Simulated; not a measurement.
With the unnamed program at the LDA level (PAW), C in the graphite structure (P6_3/mmc) relaxes to a = 2.445 Å, c = 6.671 Å. C on 2b has 3 nearest neighbours from 1.41 Å (trigonal planar); C on 2c has 3 nearest neighbours from 1.41 Å (trigonal planar).

Electronic character: no gap, with almost no states at the Fermi level (zero-gap or semimetallic).

The bulk modulus is 27.8 GPa. The relaxed-ion elastic constants in GPa are C11 = 1090, C12 = 211, C13 = -2.7, C33 = 27.4, C44 = 4.1.

Measured, for comparison: c (Å) 6.670 [0 K or low temperature; as given in Kristian Berland, Øyvind Borck, Per Hyldgaard, Computer Physics Communications (2010), arXiv:1007.3305] against 6.671; B₀ (GPa) 33.8 [room temperature; as given in Wengen Ouyang, Ido Azuri, Davide Mandelli et al., Journal of Chemical Theory and Computation (2019), arXiv:1912.06187] against 27.8; C11 (GPa) 1110 [temperature not stated; as given in G. Savini, Y.J. Dappe, S. Öberg et al., Carbon (2010), arXiv:1008.3639] against 1090. The calculation is for a static lattice.

The LDA relaxation kept the symmetry of its start. A crystal of weakly bound layers computed without a dispersion correction: the cell and the soft elastic constants depend strongly on that. As this level gives no gap, shear constants depend on the k-mesh and smearing (Fermi–Dirac, 0.1 eV here).

Potentials: the later of the program's two PAW sets.
